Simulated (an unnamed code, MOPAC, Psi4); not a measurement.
Gas-phase reaction in SMILES: C1CCC1 [cyclobutane] -> C=C(C)C

Wanted: isomerisation energy (enthalpy at 298 K), in kcal/mol. Conventions: no dispersion term unless named; non-relativistic; spin-orbit terms left out; six Cartesian d functions in 6-31G* and its kin unless marked 5d. First-principles rows: single points at B3LYP-D3(BJ) geometries (unnamed code), with unscaled harmonic terms from B3LYP/6-31G* at its own minima. Semi-empirical rows: MOPAC heats of formation at their own minima for 298 K.

```tsv
species	coefficient	E at wB97X-D/6-31G* (Psi4), Eh	E at PBE/def2-TZVPD (unnamed code), Eh	H(298 K) - E, kcal/mol	heat of formation at PM6 (MOPAC), kcal/mol
C1CCC1	-1	-157.16572	-157.04020	73.07	-3.51
C=C(C)C	+1	-157.17236	-157.05286	72.00	-5.05
```

Measured values: Active Thermochemical Tables 1.112 (ions: stationary electron), as tabulated in the package chemicals; G2/97 table in ASE (Curtiss et al.); they hold spin-orbit and core effects, anharmonicity.  Value to compare with, the measured value: -11.0 kcal/mol. 1 Eh = 627.5095 kcal/mol.

Task: Work the quantity out at each level, and compare with the measured value.

Result: 
- wB97X-D/6-31G*: the sum of coefficient times E is -0.00664 Eh, or -4.17 kcal/mol; the thermal terms add -1.07. Result: -5.2 kcal/mol. Its error against the measured value is 5.8 kcal/mol.
- PBE/def2-TZVPD: the sum of coefficient times E is -0.01266 Eh, or -7.94 kcal/mol; the thermal terms add -1.07. Result: -9.0 kcal/mol. Its error against the measured value is 2.0 kcal/mol.
- PM6: the sum of coefficient times heat of formation is -1.54 kcal/mol; it needs no thermal term. Its error against the measured value is 9.5 kcal/mol.
